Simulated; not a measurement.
Rock-salt BaSe, treated with r²SCANh (plane waves, PAW).

Settings: plane-wave cutoff 520 eV, 8×8×8 k mesh, Fermi–Dirac smearing 0.01 eV, scalar-relativistic PAW data made under PBE.

Computed points:

```
V (Å³/atom)  E − E_lowest (meV/atom)  P (GPa)
-----------  -----------------------  -------
34.770                         12.80    2.300
35.276                          6.63    1.613
35.685                          3.18    1.095
36.600                          0.00    0.043
37.515                          2.43   -0.875
38.430                          9.78   -1.677
```

Question: Estimate the bulk modulus and its pressure derivative from these points.

Answer: V0 = 36.641 Å³/atom, B0 = 39.1 GPa, B′ = 4.4 (fit to the energies at full precision).

Measured, for comparison: equilibrium volume per atom 35.85 Å³/atom (room temperature, no zero-point or thermal correction; as tabulated in Lucero et al. (2012), arXiv:1111.4515). Computed (rounded) less measured: equilibrium volume per atom +2.2 %.

Spin–orbit coupling is not included.

Static lattice: no zero-point or thermal effects.
